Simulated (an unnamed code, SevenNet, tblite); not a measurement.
**Ladder of methods for the equilibrium lattice constant a of 1T (CdI2-type) ZrS₂**

Reference value: 3.662 Å (measured, temperature not stated, not corrected to a static lattice; as tabulated in Björkman (2014), arXiv:1406.2436).

```csv
level (code),value (Å),difference (%)
GFN1-xTB (tblite),3.824,+4.42
SevenNet-0,3.688,+0.71
LDA (unnamed code),3.595,-1.83
PBE (unnamed code),3.685,+0.63
PBE-D4 (unnamed code),3.648,-0.38
r²SCAN (unnamed code),3.691,+0.79
PBE0 (unnamed code),3.677,+0.41
```

Leaving aside GFN1-xTB (doubt noted below): The reference's temperature isn't stated, so close values are not ranked against it. Off by more than 1.25 %, or 1.75 % on the side where a correction would as a rule narrow the miss (bounds picked here): LDA (-1.83 %).

The reference isn't brought to a static lattice, while the calculations are for one, so the differences are not the levels' errors alone.  GFN1-xTB: the cell has another shape than the first-principles ones, perhaps another minimum in the same group. SevenNet-0: the cell is close to that of PBE, on whose data the potential was trained, and has the same too wide spacing of layers. GFN1-xTB: the method was fitted mainly to molecules. GFN1-xTB: the run uses a supercell at the zone centre in place of a k mesh. LDA: LDA has no dispersion term either, though it tends to give short spacings of layers, chains or molecules. PBE, r²SCAN, PBE0: for a layered or molecular solid the relaxed cell lies over 5 % above the published volume, where the minimum can be shallow. PBE, r²SCAN, PBE0: the cell comes from a level without a dispersion term, which matters for the spacing of layers, chains or molecules. Cutoffs and k meshes differ between the levels. The unnamed code's density-functional and Hartree–Fock values are scalar-relativistic unless marked +SOC, with PAW data made under PBE.

Machine-learned potentials (SevenNet-0) are trained on DFT data: a solid inside that data is no test of them.

Differences are worked out from the printed values.

The unnamed code is a first-principles code.
